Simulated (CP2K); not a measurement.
**C3H6 (propene): B3LYP/cc-pVDZ**

Aim: the vertical ionisation energy of C3H6 (propene) at B3LYP/cc-pVDZ, from 2 runs. 

The results are computed with CP2K 2026.2.

1 further run of the same task is left out (set aside as unsound or not needed).

**The experiment to reproduce.**

From NIST CCCBDB, for the gas: dipole moment 0.36 D.

The runs below are set against these values where they give the same quantity.

**1. The structure to begin with**

C3H6 has 9 atoms, charge 0, and is taken as a singlet. SMILES: `C=CC`. Geometry: relaxed at PBE0-D4/def2-TZVP.

Bond lengths: C1–C2 1.325 Å, C2–C3 1.490 Å, C1–H4 1.086 Å, C1–H5 1.084 Å, C2–H6 1.088 Å, C3–H7 1.095 Å, C3–H8 1.095 Å, C3–H9 1.092 Å. Some angles: C1–C2–C3 125.1°, C1–C2–H6 118.7°, C3–C2–H6 116.2°, C2–C1–H4 121.4°, C2–C1–H5 121.6°, C2–C3–H7 111.0°, C2–C3–H8 111.0°, C2–C3–H9 111.5°, H4–C1–H5 117.0°, H7–C3–H8 106.6°.

**2. The energy at B3LYP/cc-pVDZ**

File run.inp:

```
&FORCE_EVAL
  METHOD Quickstep
  &DFT
    BASIS_SET_FILE_NAME ./cc_pvdz.basis
    POTENTIAL_FILE_NAME POTENTIAL
    ! Quickstep
    &QS
      METHOD GAPW
      EPS_DEFAULT 1.0E-10
    &END QS
    &MGRID
      CUTOFF 280
      REL_CUTOFF 50
      NGRIDS 4
    &END MGRID
    ! isolated system
    &POISSON
      PERIODIC NONE
      POISSON_SOLVER MULTIPOLE
    &END POISSON
    ! self-consistent field
    &SCF
      SCF_GUESS ATOMIC
      EPS_SCF 1.0E-07
      MAX_SCF 80
      ADDED_MOS 5
      &DIAGONALIZATION
        ALGORITHM STANDARD
      &END DIAGONALIZATION
      &MIXING
        METHOD DIRECT_P_MIXING
        ALPHA 0.4
      &END MIXING
    &END SCF
    ! exchange and correlation
    &XC
      &XC_FUNCTIONAL
        &HYB_GGA_XC_B3LYP
        &END HYB_GGA_XC_B3LYP
      &END XC_FUNCTIONAL
      &HF
        FRACTION 0.2
        &SCREENING
          EPS_SCHWARZ 1.0E-10
        &END SCREENING
        &MEMORY
          MAX_MEMORY 1050
        &END MEMORY
      &END HF
    &END XC
    ! extra output
    &PRINT
      &MOMENTS
        PERIODIC F
        REFERENCE COM
        MAX_MOMENT 1
      &END MOMENTS
      &MO ON
        ENERGIES T
        OCCUPATION_NUMBERS T
        NDIGITS 6
        &EACH
          QS_SCF 0
        &END EACH
        ADD_LAST NUMERIC
      &END MO
      &LOWDIN ON
      &END LOWDIN
      &HIRSHFELD OFF
      &END HIRSHFELD
    &END PRINT
  &END DFT
  &SUBSYS
    ! vacuum box
    &CELL
      ABC 10.4 9.6 9.8
      PERIODIC NONE
    &END CELL
    &COORD
      C     -1.129400     0.554100    -0.580200
      C      0.157600     0.266300    -0.447400
      C      0.744900    -0.543600     0.656400
      H     -1.864800     0.202700     0.137400
      H     -1.495500     1.149800    -1.408200
      H      0.857000     0.641500    -1.192300
      H      1.261600    -1.425300     0.264300
      H      1.490400     0.033400     1.212800
      H     -0.021900    -0.879100     1.357300
    &END COORD
    &TOPOLOGY
      &CENTER_COORDINATES
      &END CENTER_COORDINATES
    &END TOPOLOGY
    &KIND C
      BASIS_SET cc-pVDZ
      POTENTIAL ALL
      LEBEDEV_GRID 194
      RADIAL_GRID 100
    &END KIND
    &KIND H
      BASIS_SET cc-pVDZ
      POTENTIAL ALL
      LEBEDEV_GRID 194
      RADIAL_GRID 100
    &END KIND
  &END SUBSYS
&END FORCE_EVAL

&GLOBAL
  PROJECT run
  RUN_TYPE ENERGY
  PRINT_LEVEL MEDIUM
&END GLOBAL
```

Run with:

```console
$ OMP_NUM_THREADS=1 cp2k.psmp run.inp > run.out
```

What it wrote:

```text
CP2K| version string:                                       CP2K version 2026.2
[...]
 GLOBAL| Method name                                                        CP2K
[...]
 GLOBAL| Run type                                                         ENERGY
[...]
 DFT| Spin restricted Kohn-Sham (RKS) calculation                            RKS
 DFT| Multiplicity                                                             1
[...]
 DFT| Charge                                                                   0
[...]
 FUNCTIONAL| HYB_GGA_XC_B3LYP:
[...]
 QS| Method:                                                                GAPW
[...]
 QS| Density cutoff [a.u.]:                                                140.0
[...]
 QS| Relative density cutoff [a.u.]:                                        25.0
[...]
                             - Atoms:                                          9
[...]
                             - Spherical basis functions:                     72
[...]
 Number of electrons:                                                         24
[...]
     1 P_Mix/Diag. 0.40E+00    5.3     0.77728368      -118.3827317309 -1.18E+02
[...]
    15 DIIS/Diag.  0.26E-07    2.4     0.00000001      -117.9110916569 -1.42E-14
  *** SCF run converged in    15 steps ***
[...]
  Overlap energy of the core charge distribution:               0.00001096533014
  Self energy of the core charge distribution:                -95.80108361036999
  Core Hamiltonian energy:                                    -18.95700709095843
  Hartree energy:                                              38.95992415801439
  Exchange-correlation energy:                                 -6.23861313860296
  Hartree-Fock Exchange energy:                                -3.53244010849497
[...]
                     Mulliken Population Analysis
 #  Atom  Element  Kind  Atomic population                           Net charge
       1     C        1          5.972586                              0.027414
       2     C        1          6.126044                             -0.126044
       3     C        1          5.963272                              0.036728
       4     H        2          1.000275                             -0.000275
       5     H        2          0.991552                              0.008448
       6     H        2          1.020613                             -0.020613
       7     H        2          0.969443                              0.030557
       8     H        2          0.969842                              0.030158
       9     H        2          0.986373                              0.013627
 # Total charge                             24.000000                 -0.000000
[...]
  Dipole moment [Debye]
    X=  0.3593101E+00 Y= -0.1521803E+00 Z=  0.1451809E+00  Total=      0.4163414
 ENERGY| Total FORCE_EVAL ( QS ) energy [hartree]           -117.911091656936478
[...]
```

It took 40 s on 1 thread of Arm Neoverse N1, shared host; peak memory 0.57 GiB.

**3. The doublet cation, same level**

File gas.inp:

```
&GLOBAL
 PROJECT gas
 RUN_TYPE ENERGY
 PRINT_LEVEL MEDIUM
&END GLOBAL

&FORCE_EVAL
 METHOD QUICKSTEP
 &DFT
  BASIS_SET_FILE_NAME ./cc_pvdz.basis
  POTENTIAL_FILE_NAME POTENTIAL
  CHARGE 1
  MULTIPLICITY 2
  SPIN_POLARIZED T
  # Quickstep
  &QS
   METHOD GAPW
   EPS_DEFAULT 1.0E-10
  &END QS
  # real-space grids
  &MGRID
   CUTOFF 280
   REL_CUTOFF 50
   NGRIDS 4
  &END MGRID
  # no periodic images
  &POISSON
   PERIODIC NONE
   POISSON_SOLVER MULTIPOLE
  &END POISSON
  # self-consistent field
  &SCF
   SCF_GUESS ATOMIC
   EPS_SCF 1.0E-07
   MAX_SCF 100
   ADDED_MOS 10
   &DIAGONALIZATION
    ALGORITHM STANDARD
   &END DIAGONALIZATION
   &MIXING
    METHOD DIRECT_P_MIXING
    ALPHA 0.4
   &END MIXING
  &END SCF
  &XC
   &XC_FUNCTIONAL
    &HYB_GGA_XC_B3LYP
    &END HYB_GGA_XC_B3LYP
   &END XC_FUNCTIONAL
   &HF
    FRACTION 0.2
    &SCREENING
     EPS_SCHWARZ 1.0E-10
    &END SCREENING
    &MEMORY
     MAX_MEMORY 1050
    &END MEMORY
   &END HF
  &END XC
  # extra output
  &PRINT
   &MOMENTS
    PERIODIC F
    REFERENCE COM
    MAX_MOMENT 1
   &END MOMENTS
   &MO ON
    ENERGIES T
    OCCUPATION_NUMBERS T
    NDIGITS 6
    &EACH
     QS_SCF 0
    &END EACH
    ADD_LAST NUMERIC
   &END MO
   &LOWDIN ON
   &END LOWDIN
   &HIRSHFELD OFF
   &END HIRSHFELD
  &END PRINT
 &END DFT
 &SUBSYS
  # box in angstrom
  &CELL
   ABC 10.4 9.6 9.8
   PERIODIC NONE
  &END CELL
  &COORD
   C     -1.129400     0.554100    -0.580200
   C      0.157600     0.266300    -0.447400
   C      0.744900    -0.543600     0.656400
   H     -1.864800     0.202700     0.137400
   H     -1.495500     1.149800    -1.408200
   H      0.857000     0.641500    -1.192300
   H      1.261600    -1.425300     0.264300
   H      1.490400     0.033400     1.212800
   H     -0.021900    -0.879100     1.357300
  &END COORD
  &TOPOLOGY
   &CENTER_COORDINATES
   &END CENTER_COORDINATES
  &END TOPOLOGY
  &KIND C
   BASIS_SET cc-pVDZ
   POTENTIAL ALL
   LEBEDEV_GRID 194
   RADIAL_GRID 100
  &END KIND
  &KIND H
   BASIS_SET cc-pVDZ
   POTENTIAL ALL
   LEBEDEV_GRID 194
   RADIAL_GRID 100
  &END KIND
 &END SUBSYS
&END FORCE_EVAL
```

Run with:

```console
$ OMP_NUM_THREADS=1 cp2k.psmp gas.inp > gas.out
```

What it wrote:

```text
CP2K| version string:                                       CP2K version 2026.2
[...]
 GLOBAL| Method name                                                        CP2K
[...]
 GLOBAL| Run type                                                         ENERGY
[...]
 DFT| Spin unrestricted (spin-polarized) Kohn-Sham calculation               UKS
 DFT| Multiplicity                                                             2
[...]
 DFT| Charge                                                                   1
[...]
 FUNCTIONAL| HYB_GGA_XC_B3LYP:
[...]
 QS| Method:                                                                GAPW
[...]
 QS| Density cutoff [a.u.]:                                                140.0
[...]
 QS| Relative density cutoff [a.u.]:                                        25.0
[...]
                             - Atoms:                                          9
[...]
                             - Spherical basis functions:                     72
[...]
 Number of electrons:                                                         12
[...]
     1 P_Mix/Diag. 0.40E+00    7.1     0.45454084      -115.0771548629 -1.15E+02
[...]
    18 DIIS/Diag.  0.46E-07    4.3     0.00000006      -117.5547807965  4.41E-13
  *** SCF run converged in    18 steps ***
[...]
  Overlap energy of the core charge distribution:               0.00001096533014
  Self energy of the core charge distribution:                -95.80108361036999
  Core Hamiltonian energy:                                    -19.22284128235824
  Hartree energy:                                              39.27967086452685
  Exchange-correlation energy:                                 -5.99157197279681
  Hartree-Fock Exchange energy:                                -3.48141348011838
[...]
  Ideal and single determinant S**2 :                    0.750000       0.751887
[...]
                     Mulliken Population Analysis
 #  Atom  Element  Kind  Atomic population (alpha,beta) Net charge  Spin moment
       1     C        1         3.171638     2.592410     0.235951     0.579228
       2     C        1         3.183365     2.822981    -0.006347     0.360384
       3     C        1         2.997912     2.986887     0.015201     0.011026
       4     H        2         0.425946     0.445451     0.128603    -0.019505
       5     H        2         0.420794     0.440960     0.138247    -0.020166
       6     H        2         0.439082     0.451636     0.109282    -0.012555
       7     H        2         0.453185     0.401654     0.145161     0.051531
       8     H        2         0.453180     0.401681     0.145138     0.051499
       9     H        2         0.454897     0.456338     0.088764    -0.001441
 # Total charge and spin       12.000000    11.000000     1.000000     1.000000
[...]
  Dipole moment [Debye]
    X= -0.5091843E+00 Y=  0.4738568E+00 Z= -0.6095396E+00  Total=      0.9248500
 ENERGY| Total FORCE_EVAL ( QS ) energy [hartree]           -117.554780796519239
[...]
```

It took 82 s on 1 thread of Arm Neoverse N1, shared host; peak memory 0.69 GiB.

**4. Results**

At B3LYP/cc-pVDZ:

| quantity | value |
| --- | --- |
| singlet C3H6: total energy | -117.91109 Eh |
| singlet C3H6: dipole moment | 0.42 D |
| singlet C3H6: HOMO energy | -6.97 eV |
| singlet C3H6: LUMO energy | 0.57 eV |
| singlet C3H6: HOMO–LUMO gap | 7.54 eV |
| doublet cation: total energy | -117.55478 Eh |
| doublet cation: HOMO energy (highest over α and β) | -15.59 eV |
| doublet cation: LUMO energy (lowest over α and β) | -12.40 eV |
| doublet cation: ⟨S²⟩ | 0.752 |
| vertical ionisation energy (to the doublet cation) | 9.696 eV |

**Reading.** The vertical ionisation energy comes to 9.70 eV (224 kcal/mol). The negative HOMO energy of the first species, 6.97 eV, lies 2.72 eV below that difference. At B3LYP/cc-pVDZ: The measured dipole moment is 0.36 D (NIST CCCBDB); the computed value is 0.06 D (16 %) too high.
